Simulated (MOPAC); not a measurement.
**MgH (SMILES [MgH]) at PM6-D3**

Wanted: a structure relaxation of MgH. 

Program for the calculation: MOPAC 23.2.5.

5 further runs of the same task are left out: 1 that didn't finish, 4 set aside as unsound or not needed.

## (1) The system as given

MgH: 2 atoms, total charge 0, spin state doublet. As SMILES, `[MgH]`. All atoms were displaced at random from a relaxed shape. The run starts from this shape.

Bond lengths: Mg1–H2 1.859 Å.

## (2) A structure relaxation at PM6-D3

Input file input.mop:

```
UHF CHARGE=0 GNORM=0.01 DISP BONDS GRADIENTS EF CYCLES=300 PM6-D3 AUX(PRECISION=6) T=10M THREADS=1
job HMg

Mg    -0.797291     0.251349    -0.397301
H      0.800916    -0.267833     0.397056
```

On the command line:

```console
$ mopac input.mop
```

Q: Predict the results. Wanted: total energy at the end; dipole moment; HOMO energy; LUMO energy; bond length; dispersion energy; heat of formation; ⟨S²⟩.

**Answer.** As computed:

At PM6-D3:

```
                  quantity          value
   total energy at the end    -1.28079 Eh
             dipole moment         1.82 D
HOMO energy (over α and β)       -6.66 eV
LUMO energy (over α and β)       -1.56 eV
               bond length        1.717 Å
         dispersion energy   -0.09 kJ/mol
         heat of formation  50.8 kcal/mol
                      ⟨S²⟩          0.750
```

At the final geometry: Bond lengths: Mg1–H2 1.717 Å. The optimisation took 5 steps and changed the energy by -0.137 eV. The measured bond length is 1.730 Å (Huber and Herzberg, Constants of Diatomic Molecules); the computed value is 0.013 Å (0.7 %) too low.

**Sources of the measured values.**

From Huber and Herzberg, Constants of Diatomic Molecules, for the gas: bond length 1.7297 Å.

Time and hardware: the MOPAC run behind this (2 atoms in its input) took 0.04 s of wall time on one thread of AMD EPYC 9R45 (Zen 5). The host was shared, so the time is rough.
